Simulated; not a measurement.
## Property card for TaCo$_{2}$

TaCo₂:
```cif
data_Co4Ta2
_chemical_formula_sum 'Co4 Ta2'
_space_group_name_H-M_alt 'P 1'
_space_group_IT_number 1
_cell_length_a 4.69741
_cell_length_b 4.69741
_cell_length_c 4.69741
_cell_angle_alpha 60.000
_cell_angle_beta 60.000
_cell_angle_gamma 60.000
loop_
_space_group_symop_operation_xyz
  'x, y, z'
loop_
_atom_site_label
_atom_site_type_symbol
_atom_site_fract_x
_atom_site_fract_y
_atom_site_fract_z
_atom_site_occupancy
Co1 Co 0.12500 0.12500 0.12500 1
Co2 Co 0.62500 0.12500 0.12500 1
Co3 Co 0.12500 0.12500 0.62500 1
Co4 Co 0.12500 0.62500 0.12500 1
Ta1 Ta 0.50000 0.50000 0.50000 1
Ta2 Ta 0.75000 0.75000 0.75000 1
```
The run is spin-polarised; directions of the spins, atom by atom: 0 0 0 0 0 0.

Space group Fd-3m (No. 227), cubic Laves (MgCu2 type); conventional cell a = b = c = 6.643 Å, α = β = γ = 90.00°.

Method: plane-wave PAW PBEsol. Structure relaxed to zero pressure with the same functional. Other levels are named where they apply.

### Cell and energy

- Volume per atom: 12.22 Å³
- Density: 13.54 g/cm³
- Formation energy from the elements (no fitted shifts): -0.26 eV/atom

### Electronic structure

- Electronic character: metallic (no gap)
- Density of states at the Fermi level: 1.3 states/eV per atom (mean over ±0.08 eV)

### Magnetism

- Magnetic order: ferromagnetic
- Net moment: 0.19 μB per atom

### Mechanics

Bulk modulus (Birch–Murnaghan fit): 270 GPa
Pressure derivative B′: 4.4

### Charges

* **Bader charges**: Co -0.49, Ta +0.97 e

Measured values beside these (the calculation is for a static lattice, so differences also hold thermal and zero-point effects unless the basis says static lattice):

| quantity | measured | PBEsol | basis and source |
|---|---|---|---|
| ΔH_f (eV/atom) | -0.07 | -0.26 | room temperature; 298 K; as given in Amanda Wang, Ryan Kingsbury, Matthew McDermott et al., Scientific Reports (2021), doi:10.1038/s41598-021-94550-5 |

The workflow started from an entry of the Crystallography Open Database (COD). Whether it is the stable phase at ambient conditions was not checked. The cell was relaxed with PBEsol under the symmetry of its start; its stability against distortions is not shown here. Spin order of the final state: ferromagnetic, the only order run, not a proven ground state. The references are the lowest solids computed at this level, not always the standard phases. Spin–orbit coupling is left out wherever it is not named.

Potentials: the later of the program's two PAW sets.
